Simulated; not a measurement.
## Computed properties of Al

Al:
```yaml
crystal:
  lattice:
    - [0.00000, 1.99091, 1.99091]
    - [1.99091, 0.00000, 1.99091]
    - [1.99091, 1.99091, 0.00000]
  atoms:
    - { symbol: Al, position: [0.00000, 0.00000, 0.00000] }
```

Space group Fm-3m (No. 225), fcc (Cu type); conventional cell a = 3.982 Å, b = 3.982 Å, c = 3.982 Å, α = 90.00°, β = 90.00°, γ = 90.00°.

Method: plane-wave PAW PBE+D3(BJ). The cell and atoms are relaxed at this level. Other levels are named where they apply.

Cell and energy:

```yaml
volume_per_atom: 15.78 Å³
density: 2.84 g/cm³
```

Electronic structure:

```yaml
electronic_character: metallic (no gap)
Density of states at the Fermi level: 0.37 states/eV per atom (mean over ±0.08 eV)
```

Mechanics:

```yaml
Bulk modulus (Birch–Murnaghan fit): 85.5 GPa
Pressure derivative B′: 4.6
Elastic constants (relaxed ions, GPa): C11 = 129, C12 = 65.9, C44 = 41.2
mechanical_stability: stable (all eigenvalues of C positive)
hill_bulk_and_shear_moduli: 86.8 and 36.9 GPa
Young's modulus: 97.1 GPa
Poisson's ratio: 0.31
debye_temperature_from_the_elastic_constants: 479 K
```

Measured values beside these (the calculation is for a static lattice, so differences also hold thermal and zero-point effects unless the basis says static lattice):

| quantity | measured | PBE+D3(BJ) | basis and source |
|---|---|---|---|
| a (Å) | 4.018 | 3.982 | static lattice; 0 K; static lattice: zero-point anharmonic expansion removed; as given in Daniel Mejia-Rodriguez, S. B. Trickey, Physical review. B. (2018), arXiv:1807.09216 |
| B₀ (GPa) | 80.8 | 85.5 | static lattice; 0 K; corrected for temperature and zero-point phonon effects; as given in H. Levämäki, M. P. J. Punkkinen, K. Kokko et al., Physical Review B (2014), arXiv:1402.3671 |
| C11 (GPa) | 114 | 129 | 0 K or low temperature; 0 K; low-temperature values given for 0 K; zero-point effects included; as given in Changle Li, Song Lu, Levente Vitos, Scripta Materialia (2021), arXiv:2102.01972 |
| C12 (GPa) | 61.9 | 65.9 | 0 K or low temperature; 0 K; low-temperature values given for 0 K; zero-point effects included; as given in Changle Li, Song Lu, Levente Vitos, Scripta Materialia (2021), arXiv:2102.01972 |
| C44 (GPa) | 31.6 | 41.2 | 0 K or low temperature; 0 K; low-temperature values given for 0 K; zero-point effects included; as given in Changle Li, Song Lu, Levente Vitos, Scripta Materialia (2021), arXiv:2102.01972 |

Symmetry was held in the PBE+D3(BJ) relaxation. The pairwise dispersion correction was not fitted to metals. As this level gives no gap, shear constants depend on the k-mesh and smearing (Fermi–Dirac, 0.1 eV here).

Potentials: the earlier of the program's two PAW sets.
